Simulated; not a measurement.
In LDA (plane waves, PAW), CsBr in the CsCl type structure (Pm-3m) relaxes to a = 4.140 Å. Cs has 8 nearest neighbours from 3.59 Å (cubic); Br has 8 nearest neighbours from 3.59 Å (cubic). Its formation energy from the elements is -1.84 eV/atom, with no fitted shifts.

The Kohn–Sham gap is 4.53 eV (direct). The valence maximum lies at Γ and the conduction minimum at Γ.

The bulk modulus is 21.1 GPa.

Measured, for comparison: gap (eV) 7.30 [temperature not stated; as given in arXiv:cond-mat/9809176] against 4.53 (no spin–orbit coupling); ΔH_f (eV/atom) -2.10 [room temperature; 298 K; as given in Amanda Wang, Ryan Kingsbury, Matthew McDermott et al., Scientific Reports (2021), doi:10.1038/s41598-021-94550-5] against -1.84. The calculation is for a static lattice.

Symmetry was held in the LDA relaxation. The references are the lowest solids computed at this level, not always the standard phases. Spin–orbit coupling is left out wherever it is not named.

Potentials: the later of the program's two PAW sets.
